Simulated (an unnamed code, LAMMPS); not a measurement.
## Rock-salt MgO, dielectric constant ε0 (ions relaxed)

Reference value: 9.8 (measured, room temperature, no zero-point or thermal correction, our sources range from 9.20 to 9.83; as tabulated in Hong and Vanderbilt (2013), arXiv:1307.0132).

```tsv
level (code)	value	cell (Å³/atom)	difference (%)
ionic model binks1994 (shell model, LAMMPS)	8.17	9.34	-16.6
ionic model bush1994 (shell model, LAMMPS)	14.3	9.30	+46
ionic model catlow1992 (shell model, LAMMPS)	11.7	9.54	+19.4
LDA (unnamed code)	9.77	9.00	-0.3
PBE (unnamed code)	11.2	9.62	+14.3
PBEsol (unnamed code)	10.4	9.36	+6.1
PBE-D3(BJ) (unnamed code)	10.1	9.31	+3.1
r²SCAN (unnamed code)	9.77	9.29	-0.3
```

Once the reference is moved by up to 6.1 % (a margin picked here for doubts on the reference and the settings, and for temperature and zero-point motion) and values within 1.7 % count as equal, the nearest can be LDA (-0.3 %), r²SCAN (-0.3 %), PBE-D3(BJ) (+3.1 %) or PBEsol (+6.1 %). Among them ionic model bush1994 (+46 %) misses by most.

The reference isn't brought to a static lattice, while the calculations are for one, so the differences are not the levels' errors alone.  PBE-D3(BJ): the dispersion coefficients are held fixed in the derivatives. Each level is taken at its own relaxed cell. Cutoffs and k meshes differ between the levels. The unnamed code's density-functional and Hartree–Fock values are scalar-relativistic unless marked +SOC, with PAW data made under PBE.

Empirical potentials (ionic model binks1994, ionic model bush1994, ionic model catlow1992) are fitted to chosen data: where that held the value shown, agreement is built in, and what lay outside the fit can be far off.

Differences are worked out from the printed values.

The unnamed code is a first-principles code.
